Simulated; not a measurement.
Results of r²SCAN+rVV10 (plane waves, PAW) for antifluorite Mg₂Si.

Settings: plane-wave cutoff 600 eV, 10×10×10 k mesh, scalar-relativistic PAW data made under PBE.

Cell (relaxed at this level):

```
Mg2Si
1.0
    0.00000     3.16391     3.16391
    3.16391     0.00000     3.16391
    3.16391     3.16391     0.00000
Mg Si
2 1
Direct
  0.25000   0.25000   0.25000
  0.75000   0.75000   0.75000
  0.00000   0.00000   0.00000
```

**Question.** What does this level give for the Poisson ratio, Voigt–Reuss–Hill bulk modulus, elastic constant C11, Voigt–Reuss–Hill shear modulus (Hill average), elastic constant C12 and elastic constant C44?

**Answer.** 
- Poisson ratio: 0.161
- Voigt–Reuss–Hill bulk modulus: 58.8 GPa
- elastic constant C11: 129 GPa
- Voigt–Reuss–Hill shear modulus (Hill average): 51.5 GPa
- elastic constant C12: 23.8 GPa
- elastic constant C44: 50.8 GPa

Measured, for comparison: elastic constant C11 121 GPa, elastic constant C12 22 GPa, elastic constant C44 46 GPa (temperature not stated, no zero-point or thermal correction; as tabulated in Råsander and Moram (2015), arXiv:1505.02379). Computed (rounded) less measured: elastic constant C11 +7 %, elastic constant C12 +8 %, elastic constant C44 +10 %. A static lattice is as a rule a little smaller and stiffer than an uncorrected measurement, which narrows the difference in the elastic constant C11, elastic constant C12 and would widen misses of the other sign.

Elastic constants are with the ions relaxed.

Static lattice: no zero-point or thermal effects.

The program is a first-principles code.
